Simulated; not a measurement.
HfS2 (CdI2 type): measured values beside static-lattice DFT from the program (plane waves, PAW), each functional on its own relaxed cell.

Basis and source of the measured values:
- a, c: temperature not stated; as given in Torbjörn Björkman, The Journal of Chemical Physics (2014), arXiv:1406.2436
- gap: fundamental, indirect; temperature not stated; as given in Miłosz Rybak, Tomasz Woźniak, Magdalena Birowska et al., Nanomaterials (2022), arXiv:2210.12074

```tsv
quantity	measured	PBE
a (Å)	3.635	[?]
c (Å)	5.830	[?]
gap (eV)	1.80	[?]
```

Task: Fill in the missing entries.

Result: 
- a (Å), PBE: 3.652
- c (Å), PBE: 6.863
- gap (eV), PBE: 1.25

PBE's c is far too long because the functional lacks the dispersion attraction that holds the layers together; the phase is the same. The gap is that of this expanded cell.

Where the basis is not the static lattice, differences also hold thermal and zero-point effects, which the calculations leave out.

Relaxed far from the usual cell of the phase: HfS2, CdI2 type. Weakly bound layers, chains or molecules computed without a dispersion correction, so cells and soft constants are ill determined: HfS2, CdI2 type. The cell was relaxed under the symmetry of its start. Rows with no word on spin ran without spin polarisation. Scalar-relativistic: spin–orbit coupling is off unless named, which matters more the heavier the elements.

Potentials: the earlier of the program's two PAW sets.

The program is a plane-wave DFT code.
